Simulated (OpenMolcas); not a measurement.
# NClO (nitrosyl chloride) at BLYP/cc-pVTZ

Aim: energy and forces of NClO (nitrosyl chloride). 

The results are computed with OpenMolcas 26.06.

**Measured values to compare with.**

From NIST CCCBDB, for the gas: dipole moment 1.9 D.

The runs below are set against these values where they give the same quantity.

## Step 1: The structure to begin with

NClO: 3 atoms, total charge 0, spin state singlet. As SMILES, `O=NCl`. The coordinates come from a PBE0-D4/def2-TZVP relaxation.

Bond lengths: O1–N2 1.127 Å, N2–Cl3 1.944 Å. Angles: O1–N2–Cl3 113.9°.

## Step 2: Energy and forces at BLYP/cc-pVTZ

The input, run.inp:

```
&GATEWAY
BASLIB
$CurrDir
COORD
3
angstrom
O        1.000080      -0.338330       0.513880
N        0.052050      -0.599550      -0.035840
Cl      -1.052130       0.937900      -0.478040
BASIS
cc-pVTZ
GROUP
NoSym
&SEWARD
GRIDINPUT
Grid=UltraFine
End of Grid
&SCF
KSDFT
BLYP
THRESHOLDS
1e-10 1e-07 1e-07 1e-05
PRORBITALS
1 2
&ALASKA
```

The basis set cc-pVTZ is read from a file made from the Basis Set Exchange's data (not shown).

Run with:

```sh
export MOLCAS_MEM=1860
pymolcas run.inp > run.log
```

Standard output:

```text
--- Start Module: gateway ---
[...]
--- Stop Module: gateway /rc=_RC_ALL_IS_WELL_ ---
[...]
      Basis functions           94
[...]
--- Start Module: scf ---
[...]
       Convergence after  17 Iterations
[...]
::    Total KS-DFT energy                            -590.1626042128
[...]
      Total spin, S                                     0.0000000000
[...]
      Total electronic charge=   32.000000
      Total            charge=   -0.000000
[...]
      Dipole Moment (debye):
      Origin of the operator (angstrom)=   -0.3089    0.2923   -0.1385
                   X=  1.1733E+00               Y= -9.8786E-01               Z=  5.3931E-01           Total=  1.6258E+00
      Quadrupole Moment (debye*angstrom):
[...]
--- Stop Module: scf /rc=_RC_ALL_IS_WELL_ ---
[...]
--- Start Module: alaska ---
[...]
 *              Molecular gradients               *
 **************************************************
  Irreducible representation: a
 ------------------------------------------------------------------------------------------
                              X                       Y                       Z
 ------------------------------------------------------------------------------------------
  O1               -4.33382900566954E-02   -8.33062107854166E-03   -2.47416048542952E-02
  N2                2.97888467875858E-02    2.40964225805858E-02    1.89819260717545E-02
  CL3               1.35494432691843E-02   -1.57658015020310E-02    5.75967878252293E-03
 ------------------------------------------------------------------------------------------
--- Stop Module: alaska /rc=_RC_ALL_IS_WELL_ ---
[...]
```

It took 38 s on 1 thread of Arm Neoverse N1, shared host; peak memory 0.52 GiB.

## Step 3: Results

Level: BLYP/cc-pVTZ.

| quantity | value |
| --- | --- |
| total energy | -590.16260 Eh |
| dipole moment | 1.63 D |
| HOMO energy | -7.09 eV |
| LUMO energy | -4.58 eV |
| HOMO–LUMO gap | 2.51 eV |
| largest force on an atom | 2.602 eV/Å |

Mulliken charges run from -0.16 on Cl3 to +0.08 on N2. The largest force is 2.60 eV/Å: the shape isn't a stationary point for this species at this level. The measured dipole moment is 1.90 D (NIST CCCBDB); the computed value is 0.27 D (14 %) too low.
